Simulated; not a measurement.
# SiPH₃ (triplet): correlated methods under varied settings at a displaced geometry (v2)

Aim: run SiPH₃ (triplet) at one geometry under a spread of methods and options, and see what each costs and gives.

Computed with an electronic-structure code, Gaussian basis. Level: the settings change from run to run.

30 further runs of the same task are left out: 2 for a known fault of the program, 11 that didn't finish, 17 set aside as unsound or not needed. Runs told in other sessions of the task aren't counted.

## (1) The geometry

The geometry is a PBE0/def2-TZVP stationary point (not a proven minimum) with its atoms shifted at random (size 0.100 Å).

5 atoms, charge 0, spin multiplicity 3.

Atoms are counted from 1 here; the program's logs count them from 0.

Bond lengths: Si1–P2 2.080 Å, Si1–H3 1.500 Å, Si1–H4 1.547 Å, Si1–H5 1.640 Å. Angles: P2–Si1–H3 113.4°, P2–Si1–H4 109.5°, P2–Si1–H5 112.7°, H3–Si1–H4 108.9°, H3–Si1–H5 107.1°, H4–Si1–H5 104.8°.

Geometry (Å):

```xyz
5
charge 0, multiplicity 3
Si   -1.0095   -0.0089   -0.0025
P     1.0706    0.0159    0.0043
H    -1.6218    1.3604    0.0043
H    -1.5207   -0.7926    1.2290
H    -1.6290   -0.8078   -1.2938
```

## (2) MP2 on ROHF/cc-pVDZ

Input file in.yaml:

```yaml
crystal:
  periodic: [false, false, false]
  atoms:
    - {symbol: Si, position_ang: [-1.009492, -0.008949, -0.002532]}
    - {symbol: P, position_ang: [1.070634, 0.015925, 0.004265]}
    - {symbol: H, position_ang: [-1.621843, 1.360368, 0.004303]}
    - {symbol: H, position_ang: [-1.520739, -0.792611, 1.229022]}
    - {symbol: H, position_ang: [-1.628997, -0.807756, -1.293844]}
basis:
  gaussian: {orbitals: cc-pVDZ}
magnetization: {spin_polarized: false, initial_magnetization: 2}
correlation: {method: mp2, electrons: outside_noble_gas}
```

Started as:

```
$ dft run in.yaml --threads 1 --pin off --events-out ev --progress --plain --max-ram 2393MiB
```

The log of the run:

```text
Functional definition: HF
  name "HF"
  cite "Fock, Z. Phys. 61, 126 (1930) doi:10.1007/BF01340294"
  parent pbe
  exchange = exact_x
  correlation = 0
503 factors; integrals over basis functions are off by at most 1.0e-3 eV
mean field evaluation 1: about -17179.2214 eV, gradient 1.0e1 eV
mean field evaluation 2: about -17179.2247 eV, gradient 1.0e1 eV
mean field evaluation 4: about -17180.2940 eV, gradient 8.1e-1 eV
mean field evaluation 8: about -17180.2978 eV, gradient 2.7e-4 eV
mean field -17180.29775402 eV, -631.3642972361 hartree, gradient 1.9e-6 eV, S^2 2.000000; 0 other end points of the search recorded, 0 dependent functions left out
mean field evaluation 16: about -17180.4568 eV, gradient 1.3e-1 eV
10 core orbitals not correlated: weight in the atoms' cores, before any rotation towards them, 1.000 or more for the frozen orbitals, at most 0.000 for the correlated occupied ones
reference -17180.29775402 eV, -631.3642972361 hartree; 7, 5 occupied and 34, 36 virtual orbitals, 503 factors
second order -5.00373042 eV of doubles, -0.09018347 eV of singles
Total energy: -17185.39166791 eV, -631.5514951189 hartree
```

Wall time 0.69 s (1 thread of Arm Neoverse V1, shared host).

## (3) NEVPT2(4,6)/6-31G

in.yaml, as its differences from that of step 2:

```diff
@@ -9,4 +9,6 @@
 basis:
-  gaussian: {orbitals: cc-pVDZ}
+  gaussian: {orbitals: 6-31G}
 magnetization: {spin_polarized: false, initial_magnetization: 2}
-correlation: {method: mp2, electrons: outside_noble_gas}
+hamiltonian: {pseudopotentials: {relativity: scalar}}
+correlation: {method: sc_nevpt2, electrons: outside_noble_gas, active_space: {window: {electrons: 4, orbitals: 6}, states: [{multiplicity: 3, weights: [1, 1, 0.5, 1]}]}}
+accuracy: high
```

The command is unchanged.

The log of the run (excerpt; [...] marks lines left out):

```text
Functional definition: HF
  name "HF"
  cite "Fock, Z. Phys. 61, 126 (1930) doi:10.1007/BF01340294"
  parent pbe
[...]
723 factors; integrals over basis functions are off by at most 4.1e-9 eV
[...]
mean field -17212.19332764 eV, -632.5364379470 hartree, gradient 3.8e-8 eV, S^2 2.000000; 0 other end points of the search recorded, 0 dependent functions left out
reference -17212.19332764 eV, -632.5364379470 hartree; 17, 15 occupied and 15, 17 virtual orbitals, 723 factors
state -17212.43266469 eV, -632.5452334216 hartree
state -17209.85004618 eV, -632.4503239419 hartree
state -17209.61044702 eV, -632.4415188352 hartree
state -17204.95659748 eV, -632.2704930188 hartree
state -17212.43266469 eV, -632.5452334216 hartree; corrected -17214.53229649 eV, -632.6223934669 hartree
state -17209.85004618 eV, -632.4503239419 hartree; corrected -17211.98980702 eV, -632.5289587021 hartree
state -17209.61044702 eV, -632.4415188352 hartree; corrected -17211.87952664 eV, -632.5249059730 hartree
state -17204.95659748 eV, -632.2704930188 hartree; corrected -17207.29014953 eV, -632.3562494751 hartree
Total energy: -17211.35771896 eV, -632.5057298944 hartree
Relativity: scalar
```

Run time: 3.1 s. Hardware: 1 thread of Arm Neoverse V1, shared host.

From the report: 225 determinants; active occupations (of the averaged states) 1.55, 1.28, 0.87, 0.29, 0.01, 0.01.

## (4) CASSCF(4,3)/STO-3G

Input file in.yaml:

```yaml
crystal:
  periodic: [false, false, false]
  atoms:
    - {symbol: Si, position_ang: [-1.009492, -0.008949, -0.002532]}
    - {symbol: P, position_ang: [1.070634, 0.015925, 0.004265]}
    - {symbol: H, position_ang: [-1.621843, 1.360368, 0.004303]}
    - {symbol: H, position_ang: [-1.520739, -0.792611, 1.229022]}
    - {symbol: H, position_ang: [-1.628997, -0.807756, -1.293844]}
basis:
  gaussian: {orbitals: STO-3G}
magnetization: {spin_polarized: false, initial_magnetization: 2}
correlation: {active_space: {window: {electrons: 4, orbitals: 3}, states: [{multiplicity: 3, weights: [0.5, 1, 1]}]}}
scf: {lower_state_search: off}
output: {forces: true}
```

Launched as before.

The log of the run (excerpt; [...] marks lines left out):

```text
Functional definition: HF
  name "HF"
  cite "Fock, Z. Phys. 61, 126 (1930) doi:10.1007/BF01340294"
  parent pbe
[...]
357 factors; integrals over basis functions are off by at most 2.4e-8 eV
[...]
mean field -16985.31435904 eV, -624.1987896350 hartree, gradient 2.3e-6 eV, S^2 2.000000; 0 other end points of the search recorded, 0 dependent functions left out
reference -16985.31435904 eV, -624.1987896350 hartree; 17, 15 occupied and 4, 6 virtual orbitals, 357 factors
state -16985.27412281 eV, -624.1973109811 hartree
state -16981.36748696 eV, -624.0537447616 hartree
state -16981.32722212 eV, -624.0522650557 hartree
[...]
Total energy: -16982.13270819 eV, -624.0818661232 hartree
Atom 0 at    -1.009492    -0.008949    -0.002532 Å, force    -4.928939    -2.124502    -1.023987 eV/Å
Atom 1 at     1.070634     0.015925     0.004265 Å, force     1.442395     0.105488    -0.096113 eV/Å
Atom 2 at    -1.621843     1.360368     0.004303 Å, force     0.858074    -1.664569     0.035768 eV/Å
Atom 3 at    -1.520739    -0.792611     1.229022 Å, force     0.892699     1.551872    -2.150100 eV/Å
Atom 4 at    -1.628997    -0.807756    -1.293844 Å, force     1.735770     2.131710     3.234432 eV/Å
Dipole moment:     0.007472     0.041258     0.010282 e Å
Checks for a lower state left out: stability, starts, cluster_reference, orbital_swaps, neighbouring_geometries, increment
```

Wall time 0.27 s (1 thread of Arm Neoverse V1, shared host).

From the report: 9 determinants; active occupations (of the averaged states) 1.40, 1.40, 1.20.

## (5) HF (ROHF)/cc-pVDZ

in.yaml, as its differences from that of step 4:

```diff
@@ -9,6 +9,5 @@
 basis:
-  gaussian: {orbitals: STO-3G}
+  gaussian: {orbitals: cc-pVDZ}
 magnetization: {spin_polarized: false, initial_magnetization: 2}
-correlation: {active_space: {window: {electrons: 4, orbitals: 3}, states: [{multiplicity: 3, weights: [0.5, 1, 1]}]}}
-scf: {lower_state_search: off}
-output: {forces: true}
+hamiltonian: {xc: hf}
+output: {forces: true, orbitals: {seedname: orbitals}}
```

Launched as before.

The log of the run (excerpt; [...] marks lines left out):

```text
Functional definition: HF
  name "HF"
  cite "Fock, Z. Phys. 61, 126 (1930) doi:10.1007/BF01340294"
  parent pbe
[...]
503 factors; integrals over basis functions are off by at most 1.0e-3 eV
[...]
mean field -17180.29775402 eV, -631.3642972361 hartree, gradient 1.6e-5 eV, S^2 2.000000; 0 other end points of the search recorded, 0 dependent functions left out
[...]
reference -17180.29775402 eV, -631.3642972361 hartree; 17, 15 occupied and 34, 36 virtual orbitals, 503 factors
Total energy: -17180.29775402 eV, -631.3642972361 hartree
Atom 0 at    -1.009492    -0.008949    -0.002532 Å, force    -4.952296    -1.485486    -0.792825 eV/Å
Atom 1 at     1.070634     0.015925     0.004265 Å, force     3.634228     0.082748    -0.063801 eV/Å
Atom 2 at    -1.621843     1.360368     0.004303 Å, force     0.147573    -0.193135     0.017585 eV/Å
Atom 3 at    -1.520739    -0.792611     1.229022 Å, force     0.295991     0.556189    -0.699687 eV/Å
Atom 4 at    -1.628997    -0.807756    -1.293844 Å, force     0.874505     1.039684     1.538729 eV/Å
Dipole moment:    -0.030909     0.053509     0.020801 e Å
```

It took 0.6 s on 1 thread of Arm Neoverse V1, shared host.

## (6) BCCD(T)/6-31G*

in.yaml, as its differences from that of step 5:

```diff
@@ -9,5 +9,5 @@
 basis:
-  gaussian: {orbitals: cc-pVDZ}
-magnetization: {spin_polarized: false, initial_magnetization: 2}
-hamiltonian: {xc: hf}
-output: {forces: true, orbitals: {seedname: orbitals}}
+  gaussian: {orbitals: "6-31G*"}
+magnetization: {spin_polarized: true, initial_magnetization: 2}
+hamiltonian: {xc: {name: B3LYP}, pseudopotentials: {relativity: scalar}}
+correlation: {method: bccd_t, electrons: valence}
```

Same command.

The log of the run (excerpt; [...] marks lines left out):

```text
Functional definition: B3LYP
  name "B3LYP"
  cite "Stephens, Devlin, Chabalowski & Frisch, J. Phys. Chem. 98, 11623 (1994) doi:10.1021/j100096a001"
  cite "Becke, Phys. Rev. A 38, 3098 (1988) doi:10.1103/PhysRevA.38.3098"
  cite "Lee, Yang & Parr, Phys. Rev. B 37, 785 (1988) doi:10.1103/PhysRevB.37.785"
  cite "Vosko, Wilk & Nusair, Can. J. Phys. 58, 1200 (1980) doi:10.1139/p80-159"
[...]
428 factors; integrals over basis functions are off by at most 7.8e-4 eV
[...]
mean field -17247.78537039 eV, -633.8444213930 hartree, gradient 6.1e-6 eV, S^2 2.005676; 0 other end points of the search recorded, 0 dependent functions left out
10 core orbitals not correlated: weight in the atoms' cores, before any rotation towards them, 1.000 or more for the frozen orbitals, at most 0.000 for the correlated occupied ones
reference -17213.72550863 eV, -632.5927445599 hartree; 7, 5 occupied and 27, 29 virtual orbitals, 428 factors
second order -4.35007017 eV of doubles, -0.22820400 eV of singles
cycle   1  -5.16420788 eV  change   -5.9e-1 eV  update   6.6e-2
[...]
cycle  10  -5.42470237 eV  change    3.7e-6 eV  update   9.8e-6
perturbative correction -0.14471508 eV, -0.0053181812 hartree
Total energy: -17219.29492609 eV, -632.7974168764 hartree
Relativity: scalar
```

Run time: 2.4 s. Hardware: 1 thread of Arm Neoverse V1, shared host.

From the report: ⟨S²⟩ of the determinant 2.006 (pure triplet: 2.00); correlation -5.5694 eV; largest double amplitude 0.04.

## (7) BCCD(T)/cc-pVDZ

in.yaml, as its differences from that of step 6:

```diff
@@ -9,5 +9,5 @@
 basis:
-  gaussian: {orbitals: "6-31G*"}
+  gaussian: {orbitals: cc-pVDZ}
 magnetization: {spin_polarized: true, initial_magnetization: 2}
-hamiltonian: {xc: {name: B3LYP}, pseudopotentials: {relativity: scalar}}
+hamiltonian: {xc: {name: r2SCAN}}
 correlation: {method: bccd_t, electrons: valence}
```

Launched as before.

The log of the run (excerpt; [...] marks lines left out):

```text
Functional definition: r2SCAN
  name "r2SCAN"
  cite "Furness, Kaplan, Ning, Perdew & Sun, J. Phys. Chem. Lett. 11, 8208 (2020) doi:10.1021/acs.jpclett.0c02405"
  cite "Furness, Kaplan, Ning, Perdew & Sun, J. Phys. Chem. Lett. 11, 9248 (2020) doi:10.1021/acs.jpclett.0c03077"
  parent r2scan
[...]
503 factors; integrals over basis functions are off by at most 1.0e-3 eV
[...]
mean field -17211.48062322 eV, -632.5102465426 hartree, gradient 4.6e-6 eV, S^2 2.011234; 0 other end points of the search recorded, 0 dependent functions left out
10 core orbitals not correlated: weight in the atoms' cores, before any rotation towards them, 1.000 or more for the frozen orbitals, at most 0.000 for the correlated occupied ones
reference -17180.02970586 eV, -631.3544466481 hartree; 7, 5 occupied and 34, 36 virtual orbitals, 503 factors
second order -5.22810973 eV of doubles, -0.23830233 eV of singles
cycle   1  -6.15724610 eV  change   -6.9e-1 eV  update   6.6e-2
[...]
cycle  10  -6.43040687 eV  change    8.5e-7 eV  update   1.0e-5
perturbative correction -0.16059574 eV, -0.0059017844 hartree
Total energy: -17186.62070847 eV, -631.5966615264 hartree
```

Run time: 5.5 s. Hardware: 1 thread of Arm Neoverse V1, shared host.

From the report: ⟨S²⟩ of the determinant 2.011 (pure triplet: 2.00); correlation -6.5910 eV; largest double amplitude 0.04.

## (8) The runs in one table

Where basis and cores are those of an earlier UCCSDT(Q)/cc-pVDZ run (-17186.7279 eV), and the records show the same count of frozen orbitals and kind of state, the miss against it is given; a blank cell means that this couldn't be shown.

```
                                                     level         correlated  functions  energy (eV)  from UCCSDT(Q) (meV)    time
                                       MP2 on ROHF/cc-pVDZ  outside noble gas         51  -17185.3917                1336.2  0.69 s
NEVPT2(4,6)/6-31G (mean of several states, relativity set)  outside noble gas         32  -17211.3577                         3.1 s
               CASSCF(4,3)/STO-3G (mean of several states)                            21  -16982.1327                        0.27 s
                                         HF (ROHF)/cc-pVDZ                            51  -17180.2978                6430.1   0.6 s
        BCCD(T)/6-31G* (on B3LYP orbitals, relativity set)            valence         44  -17219.2949                         2.4 s
                      BCCD(T)/cc-pVDZ (on r2SCAN orbitals)            valence         51  -17186.6207                 107.2   5.5 s
```

## (9) Summary of results

```
quantity                                                value
    runs                                                    6
quickest  CASSCF(4,3)/STO-3G (mean of several states), 0.27 s
 slowest          BCCD(T)/cc-pVDZ (on r2SCAN orbitals), 5.5 s
```

Total energies in different bases, with other cores or another treatment of relativity can't be set against each other. BCCD(T)/cc-pVDZ (on r2SCAN orbitals) took 20 times as long as CASSCF(4,3)/STO-3G (mean of several states); the jobs differ in more than the method. Among the correlated runs with a miss given, it spans +107 to +1336 meV. Hartree-Fock, CASSCF and CASCI lack dynamic correlation by design. Cores frozen from Kohn-Sham orbitals shift the total energy.
